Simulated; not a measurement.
# AlCo, first-principles data

AlCo:
```xyz
2
Lattice="2.8241 0.0000 0.0000 0.0000 2.8241 0.0000 0.0000 0.0000 2.8241" Properties=species:S:1:pos:R:3 pbc="T T T"
Co     0.0000     0.0000     0.0000
Al     1.4120     1.4120     1.4120
```
The run is spin-polarised; directions of the spins, atom by atom: 0 0.

Space group Pm-3m (No. 221), CsCl type; conventional cell a = 2.8241 Å, b = 2.8241 Å, c = 2.8241 Å, α = 90.00°, β = 90.00°, γ = 90.00°.

Method: r²SCAN in a plane-wave PAW code. Geometry: relaxed at this level of theory. Other levels are named where they apply.

Cell and energy:

```
Property                                                      Result
-----------------------------------------------------  -------------
Volume per atom                                             11.26 Å³
Density                                                   6.33 g/cm³
Formation energy from the elements (no fitted shifts)  -528 meV/atom
```

Electronic structure:

```
Property                                                                     Value
------------------------------------  --------------------------------------------
Electronic character                                             metallic (no gap)
Density of states at the Fermi level  0.30 states/eV per atom (mean over ±0.08 eV)
```

Magnetism:

```
Item                      Result
--------------  ----------------
Magnetic order     ferromagnetic
Net moment      0.05 μB per atom
```

Mechanics:

```
Item                                                                           Value
--------------------------------------------  --------------------------------------
Bulk modulus (Birch–Murnaghan fit)                                           194 GPa
Pressure derivative B′                                                           4.5
Elastic constants (relaxed ions, GPa)                C11 = 303, C12 = 140, C44 = 163
Mechanical stability                          stable (all eigenvalues of C positive)
Hill bulk and shear moduli                                           194 and 123 GPa
Young's modulus                                                              305 GPa
Poisson's ratio                                                                 0.24
Debye temperature from the elastic constants                                   650 K
```

Charges:

```
Item                          Value
-------------  --------------------
Bader charges  Co -2.06, Al +2.06 e
```

Measured values beside these (the calculation is for a static lattice, so differences also hold thermal and zero-point effects unless the basis says static lattice):

```tsv
quantity	measured	r²SCAN	basis and source
a (Å)	2.861	2.824	room temperature; as given in arXiv:1910.09660
B₀ (GPa)	162	194	room temperature; as given in arXiv:1910.09660
ΔH_f (eV/atom)	-0.54	-0.53	room temperature; 298 K; as given in Amanda Wang, Ryan Kingsbury, Matthew McDermott et al., Scientific Reports (2021), doi:10.1038/s41598-021-94550-5
```

The cell was relaxed with r²SCAN under the symmetry of its start. Magnetic state: ferromagnetic, the only order run, not a proven ground state. The cell computed holds one magnetic atom, so no antiferromagnetic order was within reach. Other orbital occupations within this spin state were not tried. For itinerant 3d metals, meta-GGAs of the SCAN family and hybrids are commonly reported to give too large moments. As this level gives no gap, shear constants depend on the k-mesh and smearing (Fermi–Dirac, 0.1 eV here). The references are the lowest solids computed at this level, not always the standard phases.

Potentials: the later of the program's two PAW sets.
